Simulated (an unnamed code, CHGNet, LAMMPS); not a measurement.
**Wurtzite GaN: properties by level of theory**

Reference values: lattice constant a 3.189 Å (measured, room temperature, not corrected to a static lattice; as tabulated in Lucero et al. (2012), arXiv:1111.4515); lattice parameter c 5.185 Å (measured, room temperature, no zero-point or thermal correction; as tabulated in Lucero et al. (2012), arXiv:1111.4515).

```tsv
level (code)	lattice parameter a (Å)	lattice parameter c (Å)
ionic model zapol1997 (shell model, LAMMPS)	3.227	5.159
Tersoff GaN.tersoff (LAMMPS)	3.181	5.194
CHGNet-r²SCAN	3.197	5.162
PBEsol (unnamed code)	3.183	5.185
Hartree–Fock (unnamed code)	3.191	5.173
```

Differences from the reference values (errors of the level alone only where the reference is corrected to a static lattice):

| level | lattice constant a (%) | lattice parameter c (%) |
|---|---|---|
| ionic model zapol1997 | +1.19 | -0.50 |
| Tersoff GaN.tersoff | -0.25 | +0.17 |
| CHGNet-r²SCAN | +0.25 | -0.44 |
| PBEsol | -0.19 | 0.00 |
| Hartree–Fock | +0.06 | -0.23 |

Nearest: lattice constant a, not ranked (reference at room or unstated temperature); lattice parameter c, not ranked (reference at room or unstated temperature).

Empirical potentials (Tersoff GaN.tersoff, ionic model zapol1997) are fitted to chosen data: where that held the value shown, agreement is built in, and what lay outside the fit can be far off. Machine-learned potentials (CHGNet-r²SCAN) are trained on DFT data: a solid inside that data is no test of them.

The unnamed code's density-functional and Hartree–Fock values are scalar-relativistic unless marked +SOC, with PAW data made under PBE.

Differences are worked out from the printed values.

Static lattice: no zero-point or thermal effects.

The unnamed code is a program for electronic structure.
